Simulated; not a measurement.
# CHAl (triplet): one geometry, many settings at distance Al1–H3 = 1.296 Å

What do other methods and options give for CHAl (triplet) at this geometry, and how long do they take?

The runs use an electronic-structure code, Gaussian basis; the settings change from run to run.

16 further runs of the same task are left out: 1 for a known fault of the program, 14 that didn't finish, 1 set aside as unsound or not needed.

## (1) The system

The geometry derives from a PBE0/def2-TZVP stationary point (not a proven minimum). One bond is set to the value named and the two fragments are kept rigid.

3 atoms, charge 0, spin multiplicity 3.

Atoms are counted from 1 here; the program's logs count them from 0.

Bond lengths: Al1–C2 1.916 Å, Al1–H3 1.296 Å. Angles: C2–Al1–H3 180.0°.

## (2) NEVPT2(4,3)/def2-mTZVP

File in.yaml:

```yaml
crystal:
  periodic: [false, false, false]
  atoms:
    - {symbol: Al, position_ang: [0.000000, 0.000000, 0.206733]}
    - {symbol: C, position_ang: [0.000000, 0.000000, -1.709467]}
    - {symbol: H, position_ang: [0.000000, 0.000000, 1.502733]}
basis:
  gaussian: {orbitals: def2-mTZVP}
magnetization: {spin_polarized: false, initial_magnetization: 2}
correlation: {method: sc_nevpt2, electrons: outside_noble_gas, active_space: {window: {electrons: 4, orbitals: 3}, states: [{multiplicity: 3, weights: [1, 1, 0.5]}]}}
```

On the command line:

```console
> dft run in.yaml --threads 1 --pin off --events-out ev --progress --plain --max-ram 2393MiB
```

What it wrote:

```text
Functional definition: HF
  name "HF"
  cite "Fock, Z. Phys. 61, 126 (1930) doi:10.1007/BF01340294"
  parent pbe
  exchange = exact_x
  correlation = 0
691 factors; integrals over basis functions are off by at most 1.8e-7 eV
mean field evaluation 1: about -7621.9810 eV, gradient 1.5e1 eV
mean field evaluation 2: about -7622.0265 eV, gradient 1.5e1 eV
mean field evaluation 4: about -7622.9414 eV, gradient 4.2e0 eV
mean field evaluation 8: about -7623.0095 eV, gradient 3.8e-1 eV
mean field evaluation 16: about -7623.0108 eV, gradient 2.1e-6 eV
mean field evaluation 32: about -7622.5944 eV, gradient 9.1e0 eV
mean field evaluation 64: about -7622.2296 eV, gradient 7.5e-5 eV
mean field -7623.01084361 eV, -280.1404814404 hartree, gradient 2.1e-6 eV, S^2 2.000000; 9 other end points of the search recorded, 0 dependent functions left out
reference -7623.01084361 eV, -280.1404814404 hartree; 11, 9 occupied and 33, 35 virtual orbitals, 691 factors
state -7622.92056569 eV, -280.1371637878 hartree
state -7622.02407414 eV, -280.1042183313 hartree
state -7621.95130452 eV, -280.1015440969 hartree
state -7622.92056569 eV, -280.1371637878 hartree; corrected -7626.54458797 eV, -280.2703441502 hartree
state -7622.02407414 eV, -280.1042183313 hartree; corrected -7625.89235479 eV, -280.2463750232 hartree
state -7621.95130452 eV, -280.1015440969 hartree; corrected -7625.80584129 eV, -280.2431957105 hartree
Total energy: -7626.13594536 eV, -280.2553268114 hartree
```

Wall time 1.2 s (1 thread of Arm Neoverse V1, shared host).

From the report: 2 determinants; active occupations (of the averaged states) 1.40, 1.40, 1.20.

## (3) CCSDT on UHF/6-31G

File in.yaml:

```yaml
crystal:
  periodic: [false, false, false]
  atoms:
    - {symbol: Al, position_ang: [0.000000, 0.000000, 0.206733]}
    - {symbol: C, position_ang: [0.000000, 0.000000, -1.709467]}
    - {symbol: H, position_ang: [0.000000, 0.000000, 1.502733]}
basis:
  gaussian: {orbitals: 6-31G, point_charges: [{charge: -1.00, position_ang: [4.681, 0.053, 0.989]}]}
magnetization: {spin_polarized: true, initial_magnetization: 2}
hamiltonian: {pseudopotentials: {relativity: none}}
correlation: {method: ccsdt, electrons: valence}
accuracy: high
scf: {lower_state_search: off}
output: {forces: true}
```

Launched as before.

What it wrote (excerpt; [...] marks lines left out):

```text
Functional definition: HF
  name "HF"
  cite "Fock, Z. Phys. 61, 126 (1930) doi:10.1007/BF01340294"
  parent pbe
[...]
522 factors; integrals over basis functions are off by at most 3.9e-9 eV
[...]
mean field -7621.78596513 eV, -280.0954679865 hartree, gradient 2.5e-8 eV, S^2 2.006053; 0 other end points of the search recorded, 0 dependent functions left out
6 core orbitals not correlated: weight in the atoms' cores, before any rotation towards them, 1.000 or more for the frozen orbitals, at most 0.000 for the correlated occupied ones
reference -7621.78596513 eV, -280.0954679865 hartree; 5, 3 occupied and 13, 15 virtual orbitals, 522 factors
second order -2.40125061 eV of doubles, -0.00000000 eV of singles
cycle   1  -2.71471895 eV  change   -3.1e-1 eV  update   1.0e-1
[...]
cycle  56  -3.18632503 eV  change   2.5e-10 eV  update  3.8e-10
[...]
Total energy: -7624.97229016 eV, -280.2125632716 hartree
Atom 0 at     0.000000     0.000000     0.206733 Å, force    -0.162898    -0.001844    -6.494185 eV/Å
Atom 1 at     0.000000     0.000000    -1.709467 Å, force     0.070594     0.000799    -1.313832 eV/Å
Atom 2 at     0.000000     0.000000     1.502733 Å, force     0.258653     0.002929     7.793103 eV/Å
Dipole moment:     0.196684     0.002227     0.753171 e Å
Checks for a lower state left out: starts, cluster_reference, orbital_swaps, neighbouring_geometries, increment
```

It took 8.5 s on 1 thread of Arm Neoverse V1, shared host.

From the report: ⟨S²⟩ of the determinant 2.006 (pure triplet: 2.00); correlation -3.1863 eV; T1 0.060; largest double amplitude 0.09.

## (4) CCSDT(Q)/B on UHF/STO-3G

File in.yaml:

```yaml
crystal:
  periodic: [false, false, false]
  atoms:
    - {symbol: Al, position_ang: [0.000000, 0.000000, 0.206733]}
    - {symbol: C, position_ang: [0.000000, 0.000000, -1.709467]}
    - {symbol: H, position_ang: [0.000000, 0.000000, 1.502733]}
basis:
  gaussian: {orbitals: STO-3G}
magnetization: {spin_polarized: true, initial_magnetization: 2}
hamiltonian: {pseudopotentials: {relativity: scalar}}
correlation: {method: ccsdt_q_b, electrons: all}
```

Launched as before.

What it wrote (excerpt; [...] marks lines left out):

```text
Functional definition: HF
  name "HF"
  cite "Fock, Z. Phys. 61, 126 (1930) doi:10.1007/BF01340294"
  parent pbe
[...]
240 factors; integrals over basis functions are off by at most 2.4e-8 eV
[...]
mean field -7539.47155703 eV, -277.0704692836 hartree, gradient 1.6e-6 eV, S^2 2.016112; 8 other end points of the search recorded, 0 dependent functions left out
determinant -7539.47155703 eV, -277.0704692836 hartree, with singles and doubles -7541.71847478 eV, -277.1530419877 hartree
determinant -7538.54911321 eV, -277.0365700982 hartree, with singles and doubles -7540.51449085 eV, -277.1087963944 hartree
determinant -7537.02302704 eV, -276.9804874661 hartree, with singles and doubles -7540.44044112 eV, -277.1060751169 hartree
determinant -7533.54555410 eV, -276.8526926924 hartree, with singles and doubles -7535.65219229 eV, -276.9301102180 hartree
reference -7539.47155703 eV, -277.0704692836 hartree; 11, 9 occupied and 4, 6 virtual orbitals, 240 factors
second order -1.53326141 eV of doubles, -0.00000000 eV of singles
cycle   1  -1.84290283 eV  change   -3.1e-1 eV  update   9.6e-2
[...]
cycle  17  -2.40874536 eV  change   -1.4e-6 eV  update   1.2e-6
perturbative correction -0.00362937 eV, -0.0001333770 hartree
Total energy: -7541.88393176 eV, -277.1591224198 hartree
Relativity: scalar
```

It took 8.5 s on 1 thread of Arm Neoverse V1, shared host; peak memory 0.37 GiB.

From the report: ⟨S²⟩ of the determinant 2.016 (pure triplet: 2.00); correlation -2.4124 eV; T1 0.035; largest double amplitude 0.11.

## (5) CCSD/6-31G

File in.yaml:

```yaml
crystal:
  periodic: [false, false, false]
  atoms:
    - {symbol: Al, position_ang: [0.000000, 0.000000, 0.206733]}
    - {symbol: C, position_ang: [0.000000, 0.000000, -1.709467]}
    - {symbol: H, position_ang: [0.000000, 0.000000, 1.502733]}
basis:
  gaussian: {orbitals: 6-31G}
magnetization: {spin_polarized: true, initial_magnetization: 2}
hamiltonian: {xc: {name: PBE0}}
correlation: {method: ccsd, electrons: outside_noble_gas}
output: {forces: true}
```

Same command.

What it wrote (excerpt; [...] marks lines left out):

```text
Functional definition: PBE0
  name "PBE0"
  cite "Adamo & Barone, J. Chem. Phys. 110, 6158 (1999) doi:10.1063/1.478522"
  cite "Perdew, Burke & Ernzerhof, Phys. Rev. Lett. 77, 3865 (1996) doi:10.1103/PhysRevLett.77.3865"
  parent pbe
[...]
297 factors; integrals over basis functions are off by at most 1.5e-4 eV
[...]
mean field -7637.33701301 eV, -280.6669584552 hartree, gradient 8.1e-6 eV, S^2 2.003078; 4 other end points of the search recorded, 0 dependent functions left out
6 core orbitals not correlated: weight in the atoms' cores, before any rotation towards them, 1.000 or more for the frozen orbitals, at most 0.000 for the correlated occupied ones
reference -7621.18547342 eV, -280.0734003233 hartree; 5, 3 occupied and 13, 15 virtual orbitals, 297 factors
second order -2.78323424 eV of doubles, -0.16740365 eV of singles
cycle   1  -3.04313113 eV  change   -1.0e-1 eV  update   8.6e-2
[...]
cycle  16  -3.26066664 eV  change    5.3e-8 eV  update   2.4e-7
[...]
Total energy: -7624.44614006 eV, -280.1932276121 hartree
Atom 0 at     0.000000     0.000000     0.206733 Å, force    -0.000000    -0.000000    -6.602110 eV/Å
Atom 1 at     0.000000     0.000000    -1.709467 Å, force     0.000000     0.000000    -1.172458 eV/Å
Atom 2 at     0.000000     0.000000     1.502733 Å, force    -0.000000     0.000000     7.774568 eV/Å
Dipole moment:     0.000000     0.000000     0.734493 e Å
```

Run time: 2.5 s. Hardware: 1 thread of Arm Neoverse V1, shared host.

From the report: ⟨S²⟩ of the determinant 2.003 (pure triplet: 2.00); correlation -3.2607 eV; T1 0.014; largest double amplitude 0.09. The orbitals are Kohn-Sham ones, so correlation energy and T1 don't compare with those on Hartree-Fock orbitals.

## (6) MRCISD+Q(2,8)/6-31G

File in.yaml:

```yaml
crystal:
  periodic: [false, false, false]
  atoms:
    - {symbol: Al, position_ang: [0.000000, 0.000000, 0.206733]}
    - {symbol: C, position_ang: [0.000000, 0.000000, -1.709467]}
    - {symbol: H, position_ang: [0.000000, 0.000000, 1.502733]}
basis:
  gaussian: {orbitals: 6-31G}
magnetization: {spin_polarized: false, initial_magnetization: 2}
correlation: {method: fic_mrcisd_q, electrons: outside_noble_gas, active_space: {window: {electrons: 2, orbitals: 8}}}
```

The command is unchanged.

What it wrote (excerpt; [...] marks lines left out):

```text
Functional definition: HF
  name "HF"
  cite "Fock, Z. Phys. 61, 126 (1930) doi:10.1007/BF01340294"
  parent pbe
[...]
297 factors; integrals over basis functions are off by at most 1.5e-4 eV
[...]
mean field -7621.41351392 eV, -280.0817806568 hartree, gradient 3.9e-6 eV, S^2 2.000000; 9 other end points of the search recorded, 0 dependent functions left out
reference -7621.41351392 eV, -280.0817806568 hartree; 11, 9 occupied and 13, 15 virtual orbitals, 297 factors
state -7621.77564068 eV, -280.0950885699 hartree
contracted CI cycle   1: correlation 0.00000000 eV, 0.0000000000 hartree, residual 1.06e1 eV
contracted CI cycle   2: correlation -2.42096364 eV, -0.0889687728 hartree, residual 2.56e0 eV
contracted CI cycle   3: correlation -2.60661429 eV, -0.0957913084 hartree, residual 1.01e0 eV
contracted CI cycle   4: correlation -2.63487605 eV, -0.0968299087 hartree, residual 4.24e-1 eV
contracted CI cycle   5: correlation -2.64034486 eV, -0.0970308837 hartree, residual 1.47e-1 eV
[...]
contracted CI cycle   8: correlation -2.64410077 eV, -0.0971689112 hartree, residual 1.39e-2 eV
contracted CI cycle   9: correlation -2.64410640 eV, -0.0971691181 hartree, residual 5.53e-3 eV
contracted CI cycle  10: correlation -2.64410750 eV, -0.0971691584 hartree, residual 2.52e-3 eV
contracted CI cycle  11: correlation -2.64410774 eV, -0.0971691672 hartree, residual 1.22e-3 eV
contracted CI cycle  12: correlation -2.64410779 eV, -0.0971691689 hartree, residual 4.85e-4 eV
contracted CI cycle  13: correlation -2.64410779 eV, -0.0971691691 hartree, residual 1.63e-4 eV
state -7621.77482051 eV, -280.0950584293 hartree; corrected -7624.65141916 eV, -280.2007714797 hartree
state -7621.77482051 eV, -280.0950584293 hartree; corrected -7624.65141916 eV, -280.2007714797 hartree
WARN: 2 active orbitals are nearly empty or full. The corrections depend on them more than the energy does, and are more stable in an active space without them
WARN: the results are in doubt because another end's mean lies 0.001 eV lower, and its corrected mean 0.003 eV higher
Total energy: -7624.65141916 eV, -280.2007714797 hartree
In doubt: another end's mean lies 0.001 eV lower, and its corrected mean 0.003 eV higher
```

Wall time 4.1 s (1 thread of Arm Neoverse V1, shared host); peak memory 0.26 GiB.

From the report: 18 determinants; active occupations 0.97, 0.97, 0.03, 0.03, 0.00, 0.00, 0.00, 0.00. Mind the lines of doubt at the end of the log.

## (7) The runs in one table

Where basis and cores are those of an earlier FCI/6-31G run (-7624.7130 eV), and the state is the same kind, the miss against it is given. † marks a result that the program doubts.

```tsv
level	correlated	functions	energy (eV)	from FCI (meV)	time
NEVPT2(4,3)/def2-mTZVP (mean of several states)	outside noble gas	44	-7626.1359		1.2 s
CCSDT on UHF/6-31G (beside a point charge)	valence	24	-7624.9723		8.5 s
CCSDT(Q)/B on UHF/STO-3G (relativity set)	all	15	-7541.8839		8.5 s
CCSD/6-31G (on PBE0 orbitals)	outside noble gas	24	-7624.4461	266.9	2.5 s
MRCISD+Q(2,8)/6-31G †	outside noble gas	24	-7624.6514	61.6	4.1 s
```

## (8) Results

| quantity | value |
| --- | --- |
| runs | 5 |
| quickest | NEVPT2(4,3)/def2-mTZVP (mean of several states), 1.2 s |
| slowest | CCSDT on UHF/6-31G (beside a point charge), 8.5 s |

What this shows: Total energies in different bases, with other cores or another treatment of relativity can't be set against each other. CCSDT on UHF/6-31G (beside a point charge) took 7 times as long as NEVPT2(4,3)/def2-mTZVP (mean of several states); the jobs differ in more than the method. Among the correlated runs with a miss given, it spans +62 to +267 meV. Cores frozen from Kohn-Sham orbitals shift the total energy.
